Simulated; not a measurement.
**PH₂+ (singlet): one geometry, many settings at angle H2–P1–H3 = 180.0°**

What do other methods and options give for PH₂+ (singlet) at this geometry, and how long do they take?

Program: an electronic-structure code, Gaussian basis. Level of theory: the settings change from run to run. These are calculated values, not measurements.

9 further runs of the same task are left out: 7 that didn't finish, 2 set aside as unsound or not needed.

### 1 What is computed

The geometry derives from a PBE0/def2-TZVP stationary point (not a proven minimum). One angle is set to the value named; bond lengths are kept.

3 atoms, charge 1, spin multiplicity 1.

Atoms are counted from 1 here; the program's logs count them from 0.

Bond lengths: P1–H2 1.429 Å, P1–H3 1.429 Å. Angles: H2–P1–H3 180.0°.

### 2 CISD/cc-pVDZ

Contents of in.yaml:

```yaml
crystal:
  periodic: [false, false, false]
  atoms:
    - {symbol: P, position_ang: [0.000000, 0.000000, 0.000000]}
    - {symbol: H, position_ang: [0.000000, 0.000000, 1.429187]}
    - {symbol: H, position_ang: [0.000000, 0.000000, -1.429187]}
basis:
  gaussian: {orbitals: cc-pVDZ}
total_charge: 1
correlation: {active_space: {ras: {orbitals: [8, 0, 20], electrons: 16, max_holes: 2, max_particles: 2}, fixed_orbitals: true}}
```

On the command line:

```sh
> dft run in.yaml --threads 1 --pin off --events-out ev --progress --plain --max-ram 2393MiB
```

What it wrote:

```text
Functional definition: HF
  name "HF"
  cite "Fock, Z. Phys. 61, 126 (1930) doi:10.1007/BF01340294"
  parent pbe
  exchange = exact_x
  correlation = 0
284 factors; integrals over basis functions are off by at most 5.6e-4 eV
mean field evaluation 1: about -9289.9849 eV, gradient 7.3e0 eV
mean field evaluation 2: about -9289.9849 eV, gradient 7.3e0 eV
mean field evaluation 4: about -9290.1999 eV, gradient 2.6e-1 eV
mean field evaluation 8: about -9290.2002 eV, gradient 1.2e-5 eV
mean field evaluation 16: about -9290.2002 eV, gradient 3.8e-7 eV
mean field -9290.20024413 eV, -341.4085618478 hartree, gradient 2.1e-6 eV, S^2 0.000000; 2 other end points of the search recorded, 0 dependent functions left out
reference -9290.20024413 eV, -341.4085618478 hartree; 8, 8 occupied and 20, 20 virtual orbitals, 284 factors
state -9293.76773830 eV, -341.5396648403 hartree
Total energy: -9293.76773830 eV, -341.5396648403 hartree
```

It took 2.2 s on 1 thread of Intel Xeon at 2.50GHz, shared host.

From the report: 5,257 determinants.

### 3 CCSD on RHF/cc-pVDZ

Edit in.yaml of step 2 so:

```diff
@@ -9,2 +9,5 @@
 total_charge: 1
-correlation: {active_space: {ras: {orbitals: [8, 0, 20], electrons: 16, max_holes: 2, max_particles: 2}, fixed_orbitals: true}}
+magnetization: {spin_polarized: false}
+correlation: {method: ccsd, electrons: outside_noble_gas}
+accuracy: high
+scf: {lower_state_search: off}
```

The command is unchanged.

What it wrote, cut to the lines that bear on the results:

```text
Functional definition: HF
  name "HF"
  cite "Fock, Z. Phys. 61, 126 (1930) doi:10.1007/BF01340294"
  parent pbe
[...]
525 factors; integrals over basis functions are off by at most 3.8e-9 eV
[...]
mean field -9290.20024781 eV, -341.4085619830 hartree, gradient 2.2e-8 eV, S^2 0.000000; 0 other end points of the search recorded, 0 dependent functions left out
5 core orbitals not correlated: weight in the atoms' cores, before any rotation towards them, 1.000 or more for the frozen orbitals, at most 0.000 for the correlated occupied ones
reference -9290.20024781 eV, -341.4085619830 hartree; 3, 3 occupied and 20, 20 virtual orbitals, 525 factors
second order -2.73281526 eV of doubles, -0.00000000 eV of singles
cycle   1  -3.25665957 eV  change   -5.2e-1 eV  update   6.2e-2
[...]
cycle  25  -3.65825097 eV  change   1.1e-10 eV  update  2.1e-10
Total energy: -9293.85849878 eV, -341.5430002266 hartree
Checks for a lower state left out: stability, starts, cluster_reference, orbital_swaps, neighbouring_geometries, increment
```

It took 0.82 s on 1 thread of Intel Xeon at 2.50GHz, shared host.

From the report: correlation -3.6583 eV; T1 0.010; largest double amplitude 0.43.

### 4 CCSD(T) on RHF/def2-TZVP

Contents of in.yaml:

```yaml
crystal:
  periodic: [false, false, false]
  atoms:
    - {symbol: P, position_ang: [0.000000, 0.000000, 0.000000]}
    - {symbol: H, position_ang: [0.000000, 0.000000, 1.429187]}
    - {symbol: H, position_ang: [0.000000, 0.000000, -1.429187]}
basis:
  gaussian: {orbitals: def2-TZVP}
total_charge: 1
magnetization: {spin_polarized: false}
correlation: {method: ccsd_t, electrons: outside_noble_gas}
output: {forces: true}
```

The command is unchanged.

What it wrote, cut to the lines that bear on the results:

```text
Functional definition: HF
  name "HF"
  cite "Fock, Z. Phys. 61, 126 (1930) doi:10.1007/BF01340294"
  parent pbe
[...]
312 factors; integrals over basis functions are off by at most 1.0e-3 eV
[...]
mean field -9290.35385308 eV, -341.4142068725 hartree, gradient 4.4e-6 eV, S^2 0.000000; 2 other end points of the search recorded, 0 dependent functions left out; unrestricted orbitals would lower it
[...]
unrestricted determinant -9291.89013087 eV, -341.4706640400 hartree, S^2 1.0198
5 core orbitals not correlated: weight in the atoms' cores, before any rotation towards them, 1.000 or more for the frozen orbitals, at most 0.000 for the correlated occupied ones
reference -9290.35385308 eV, -341.4142068725 hartree; 3, 3 occupied and 41, 41 virtual orbitals, 312 factors
second order -3.30173943 eV of doubles, -0.00000000 eV of singles
cycle   1  -3.86126443 eV  change   -5.6e-1 eV  update   6.5e-2
[...]
cycle  12  -4.25095982 eV  change    8.9e-7 eV  update   2.4e-6
perturbative correction -0.24690870 eV, -0.0090737275 hartree
[...]
Total energy: -9294.85172160 eV, -341.5795004922 hartree
Atom 0 at     0.000000     0.000000     0.000000 Å, force    -0.000000     0.000000     0.000000 eV/Å
Atom 1 at     0.000000     0.000000     1.429187 Å, force    -0.000000    -0.000000    -0.340080 eV/Å
Atom 2 at     0.000000     0.000000    -1.429187 Å, force     0.000000    -0.000000     0.340080 eV/Å
Dipole moment:    -0.000000     0.000000    -0.000000 e Å
```

It took 2.5 s on 1 thread of Intel Xeon at 2.50GHz, shared host.

From the report: correlation -4.4979 eV; T1 0.011; largest double amplitude 0.36.

### 5 MP2 on UHF/aug-cc-pVDZ

Contents of in.yaml:

```yaml
crystal:
  periodic: [false, false, false]
  atoms:
    - {symbol: P, position_ang: [0.000000, 0.000000, 0.000000]}
    - {symbol: H, position_ang: [0.000000, 0.000000, 1.429187]}
    - {symbol: H, position_ang: [0.000000, 0.000000, -1.429187]}
basis:
  gaussian: {orbitals: aug-cc-pVDZ}
total_charge: 1
magnetization: {spin_polarized: true, initial_magnetization: 0}
correlation: {method: mp2, electrons: outside_noble_gas}
```

The command is unchanged.

What it wrote, cut to the lines that bear on the results:

```text
Functional definition: HF
  name "HF"
  cite "Fock, Z. Phys. 61, 126 (1930) doi:10.1007/BF01340294"
  parent pbe
[...]
450 factors; integrals over basis functions are off by at most 9.9e-4 eV
[...]
mean field -9291.73677812 eV, -341.4650284306 hartree, gradient 1.3e-6 eV, S^2 1.015699; 8 other end points of the search recorded, 0 dependent functions left out
5 core orbitals not correlated: weight in the atoms' cores, before any rotation towards them, 1.000 or more for the frozen orbitals, at most 0.000 for the correlated occupied ones
reference -9291.73677812 eV, -341.4650284306 hartree; 3, 3 occupied and 37, 37 virtual orbitals, 450 factors
second order -2.48449086 eV of doubles, -0.00000000 eV of singles
Total energy: -9294.22126898 eV, -341.5563317855 hartree
```

Run time: 1.8 s. Hardware: 1 thread of Intel Xeon at 2.50GHz, shared host.

From the report: ⟨S²⟩ of the determinant 1.016 (pure singlet: 0.00). The determinant is far from a pure spin state, so its energy mixes those of several spin states (harmless only where they are near-degenerate, as at dissociation).

### 6 CASSCF(2,2)/cc-pVDZ

Contents of in.yaml:

```yaml
crystal:
  periodic: [false, false, false]
  atoms:
    - {symbol: P, position_ang: [0.000000, 0.000000, 0.000000]}
    - {symbol: H, position_ang: [0.000000, 0.000000, 1.429187]}
    - {symbol: H, position_ang: [0.000000, 0.000000, -1.429187]}
basis:
  gaussian: {orbitals: cc-pVDZ}
total_charge: 1
correlation: {active_space: {window: {electrons: 2, orbitals: 2}}}
```

The command is unchanged.

What it wrote:

```text
Functional definition: HF
  name "HF"
  cite "Fock, Z. Phys. 61, 126 (1930) doi:10.1007/BF01340294"
  parent pbe
  exchange = exact_x
  correlation = 0
284 factors; integrals over basis functions are off by at most 5.6e-4 eV
mean field evaluation 1: about -9289.9849 eV, gradient 7.3e0 eV
mean field evaluation 2: about -9289.9849 eV, gradient 7.3e0 eV
mean field evaluation 4: about -9290.1999 eV, gradient 2.6e-1 eV
mean field evaluation 8: about -9290.2002 eV, gradient 1.2e-5 eV
mean field evaluation 16: about -9290.2002 eV, gradient 3.8e-7 eV
mean field -9290.20024413 eV, -341.4085618478 hartree, gradient 2.1e-6 eV, S^2 0.000000; 2 other end points of the search recorded, 0 dependent functions left out
reference -9290.20024413 eV, -341.4085618478 hartree; 8, 8 occupied and 20, 20 virtual orbitals, 284 factors
state -9290.84860201 eV, -341.4323885606 hartree
Total energy: -9290.84860201 eV, -341.4323885606 hartree
```

Run time: 0.48 s. Hardware: 1 thread of Intel Xeon at 2.50GHz, shared host.

From the report: 4 determinants; active occupations 1.00, 1.00.

### 7 CASCI(4,2)/6-31G*

Edit in.yaml of step 6 so:

```diff
@@ -7,4 +7,5 @@
 basis:
-  gaussian: {orbitals: cc-pVDZ}
+  gaussian: {orbitals: "6-31G*"}
 total_charge: 1
-correlation: {active_space: {window: {electrons: 2, orbitals: 2}}}
+correlation: {active_space: {window: {electrons: 4, orbitals: 2}, fixed_orbitals: true}}
+output: {forces: true}
```

The command is unchanged.

What it wrote, cut to the lines that bear on the results:

```text
Functional definition: HF
  name "HF"
  cite "Fock, Z. Phys. 61, 126 (1930) doi:10.1007/BF01340294"
  parent pbe
[...]
229 factors; integrals over basis functions are off by at most 8.8e-4 eV
[...]
mean field -9289.43050863 eV, -341.3802745901 hartree, gradient 2.0e-6 eV, S^2 0.000000; 2 other end points of the search recorded, 0 dependent functions left out
reference -9289.43050863 eV, -341.3802745901 hartree; 8, 8 occupied and 15, 15 virtual orbitals, 229 factors
state -9289.43050863 eV, -341.3802745901 hartree
[...]
Total energy: -9289.43050863 eV, -341.3802745901 hartree
Atom 0 at     0.000000     0.000000     0.000000 Å, force     0.000000    -0.000000    -0.000000 eV/Å
Atom 1 at     0.000000     0.000000     1.429187 Å, force    -0.000000     0.000000    -0.840723 eV/Å
Atom 2 at     0.000000     0.000000    -1.429187 Å, force     0.000000     0.000000     0.840723 eV/Å
Dipole moment:    -0.000000    -0.000000     0.000000 e Å
```

It took 0.37 s on 1 thread of Intel Xeon at 2.50GHz, shared host.

From the report: 1 determinant; active occupations 2.00, 2.00. With so small a space the active step adds no correlation: the energy is the mean field's.

### 8 CCSD(T) on RHF/cc-pVDZ

Edit in.yaml of step 7 so:

```diff
@@ -7,5 +7,6 @@
 basis:
-  gaussian: {orbitals: "6-31G*"}
+  gaussian: {orbitals: cc-pVDZ}
 total_charge: 1
-correlation: {active_space: {window: {electrons: 4, orbitals: 2}, fixed_orbitals: true}}
+magnetization: {spin_polarized: false}
+correlation: {method: ccsd_t, electrons: all}
 output: {forces: true}
```

Launched as before.

What it wrote, cut to the lines that bear on the results:

```text
Functional definition: HF
  name "HF"
  cite "Fock, Z. Phys. 61, 126 (1930) doi:10.1007/BF01340294"
  parent pbe
[...]
284 factors; integrals over basis functions are off by at most 5.6e-4 eV
[...]
mean field -9290.20024413 eV, -341.4085618478 hartree, gradient 2.1e-6 eV, S^2 0.000000; 2 other end points of the search recorded, 0 dependent functions left out; unrestricted orbitals would lower it
unrestricted determinant -9291.70707662 eV, -341.4639369204 hartree, S^2 1.0140
reference -9290.20024413 eV, -341.4085618478 hartree; 8, 8 occupied and 20, 20 virtual orbitals, 284 factors
second order -2.92692097 eV of doubles, -0.00000000 eV of singles
cycle   1  -3.43707870 eV  change   -5.1e-1 eV  update   6.2e-2
[...]
cycle  12  -3.82724813 eV  change   -4.1e-7 eV  update   1.5e-6
perturbative correction -0.20803493 eV, -0.0076451425 hartree
[...]
Total energy: -9294.23552719 eV, -341.5568557649 hartree
Atom 0 at     0.000000     0.000000     0.000000 Å, force    -0.000000     0.000000     0.000000 eV/Å
Atom 1 at     0.000000     0.000000     1.429187 Å, force    -0.000000    -0.000000    -0.234866 eV/Å
Atom 2 at     0.000000     0.000000    -1.429187 Å, force     0.000000     0.000000     0.234866 eV/Å
Dipole moment:     0.000000    -0.000000    -0.000000 e Å
```

It took 1.7 s on 1 thread of Intel Xeon at 2.50GHz, shared host.

From the report: correlation -4.0353 eV; T1 0.006; largest double amplitude 0.42.

### 9 CCSD/def2-SVP

Edit in.yaml of step 8 so:

```diff
@@ -7,6 +7,7 @@
 basis:
-  gaussian: {orbitals: cc-pVDZ}
+  gaussian: {orbitals: def2-SVP}
 total_charge: 1
-magnetization: {spin_polarized: false}
-correlation: {method: ccsd_t, electrons: all}
+magnetization: {spin_polarized: true, initial_magnetization: 0}
+hamiltonian: {xc: {name: PBE}}
+correlation: {method: ccsd, electrons: outside_noble_gas}
 output: {forces: true}
```

The command is unchanged.

What it wrote, cut to the lines that bear on the results:

```text
Functional definition: PBE
  name "PBE"
  cite "Perdew, Burke & Ernzerhof, Phys. Rev. Lett. 77, 3865 (1996) doi:10.1103/PhysRevLett.77.3865"
  parent pbe
[...]
264 factors; integrals over basis functions are off by at most 1.4e-3 eV
[...]
mean field -9300.91467648 eV, -341.8023099744 hartree, gradient 1.6e-6 eV, S^2 1.004877; 6 other end points of the search recorded, 0 dependent functions left out
5 core orbitals not correlated: weight in the atoms' cores, before any rotation towards them, 1.000 or more for the frozen orbitals, at most 0.000 for the correlated occupied ones
reference -9288.55772910 eV, -341.3482005338 hartree; 3, 3 occupied and 20, 20 virtual orbitals, 264 factors
second order -2.50250923 eV of doubles, -0.09667508 eV of singles
cycle   1  -3.05901145 eV  change   -4.6e-1 eV  update   5.6e-2
[...]
cycle  12  -3.50313555 eV  change    2.5e-7 eV  update   1.2e-6
WARN: the results are in doubt because among natural orbitals full CI differs from the method by +1.581 eV
[...]
Total energy: -9292.06086465 eV, -341.4769383910 hartree
Atom 0 at     0.000000     0.000000     0.000000 Å, force    -0.000000     0.000000     0.000000 eV/Å
Atom 1 at     0.000000     0.000000     1.429187 Å, force    -0.000000    -0.000000    -0.317253 eV/Å
Atom 2 at     0.000000     0.000000    -1.429187 Å, force     0.000000     0.000000     0.317253 eV/Å
Dipole moment:     0.000000    -0.000000    -0.000000 e Å
In doubt: among natural orbitals full CI differs from the method by +1.581 eV
```

Wall time 4.7 s (1 thread of Intel Xeon at 2.50GHz, shared host).

From the report: ⟨S²⟩ of the determinant 1.005 (pure singlet: 0.00); correlation -3.5031 eV; T1 0.012; largest double amplitude 0.43. The determinant is far from a pure spin state, so its energy mixes those of several spin states (harmless only where they are near-degenerate, as at dissociation). The orbitals are Kohn-Sham ones, so correlation energy and T1 don't compare with those on Hartree-Fock orbitals. The program marks this result as in doubt; its last lines say why.

### 10 CCSDT(Q)/B on UHF/def2-SVP

Edit in.yaml of step 9 so:

```diff
@@ -10,4 +10,3 @@
 magnetization: {spin_polarized: true, initial_magnetization: 0}
-hamiltonian: {xc: {name: PBE}}
-correlation: {method: ccsd, electrons: outside_noble_gas}
-output: {forces: true}
+correlation: {method: ccsdt_q_b, electrons: valence, diis_vectors: 4}
+accuracy: high
```

Launched as before.

What it wrote, cut to the lines that bear on the results:

```text
Functional definition: HF
  name "HF"
  cite "Fock, Z. Phys. 61, 126 (1930) doi:10.1007/BF01340294"
  parent pbe
[...]
464 factors; integrals over basis functions are off by at most 3.5e-9 eV
[...]
mean field -9288.76029121 eV, -341.3556445541 hartree, gradient 6.4e-9 eV, S^2 1.012484; 9 other end points of the search recorded, 0 dependent functions left out
determinant -9288.76029121 eV, -341.3556445541 hartree, with singles and doubles -9292.10478766 eV, -341.4785525316 hartree
determinant -9287.25908994 eV, -341.3004764251 hartree, with singles and doubles -9290.86247316 eV, -341.4328983159 hartree
determinant -9285.84509032 eV, -341.2485128975 hartree, with singles and doubles -9289.10982482 eV, -341.3684896775 hartree
5 core orbitals not correlated: weight in the atoms' cores, before any rotation towards them, 1.000 or more for the frozen orbitals, at most 0.000 for the correlated occupied ones
reference -9288.76029121 eV, -341.3556445541 hartree; 3, 3 occupied and 20, 20 virtual orbitals, 464 factors
second order -2.40625162 eV of doubles, -0.00000000 eV of singles
cycle   1  -2.90266983 eV  change   -5.0e-1 eV  update   6.3e-2
[...]
cycle  38  -3.83630074 eV  change   2.0e-10 eV  update  3.5e-11
perturbative correction -0.01200941 eV, -0.0004413377 hartree
WARN: the results are in doubt because among natural orbitals full CI differs from the method by +1.444 eV
Total energy: -9292.60860136 eV, -341.4970673436 hartree
In doubt: among natural orbitals full CI differs from the method by +1.444 eV
```

It took 10 s on 1 thread of Intel Xeon at 2.50GHz, shared host.

From the report: ⟨S²⟩ of the determinant 1.012 (pure singlet: 0.00); correlation -3.8483 eV; T1 0.011; largest double amplitude 0.96. The determinant is far from a pure spin state, so its energy mixes those of several spin states (harmless only where they are near-degenerate, as at dissociation). The program marks this result as in doubt; its last lines say why.

### 11 The runs in one table

Where basis and cores are those of an earlier FCI/cc-pVDZ run (-9294.2314 eV), and the state is the same kind, the miss against it is given. † marks a result that the program doubts.

| level | correlated | functions | energy (eV) | from FCI (meV) | time |
| --- | --- | --- | --- | --- | --- |
| CISD/cc-pVDZ | all | 28 | -9293.7677 |  | 2.2 s |
| CCSD on RHF/cc-pVDZ | outside noble gas | 28 | -9293.8585 | 372.9 | 0.82 s |
| CCSD(T) on RHF/def2-TZVP | outside noble gas | 49 | -9294.8517 |  | 2.5 s |
| MP2 on UHF/aug-cc-pVDZ | outside noble gas | 45 | -9294.2213 |  | 1.8 s |
| CASSCF(2,2)/cc-pVDZ |  | 28 | -9290.8486 | 3382.8 | 0.48 s |
| CASCI(4,2)/6-31G* |  | 23 | -9289.4305 |  | 0.37 s |
| CCSD(T) on RHF/cc-pVDZ | all | 28 | -9294.2355 |  | 1.7 s |
| CCSD/def2-SVP (on PBE orbitals) † | outside noble gas | 28 | -9292.0609 |  | 4.7 s |
| CCSDT(Q)/B on UHF/def2-SVP † | valence | 28 | -9292.6086 |  | 10 s |

### 12 What came out

```
quantity                               value
    runs                                   9
quickest           CASCI(4,2)/6-31G*, 0.37 s
 slowest  CCSDT(Q)/B on UHF/def2-SVP †, 10 s
```

In words: Total energies in different bases, with other cores or another treatment of relativity can't be set against each other. CCSDT(Q)/B on UHF/def2-SVP † took 27 times as long as CASCI(4,2)/6-31G*; the jobs differ in more than the method. Hartree-Fock, CASSCF and CASCI lack dynamic correlation by design.
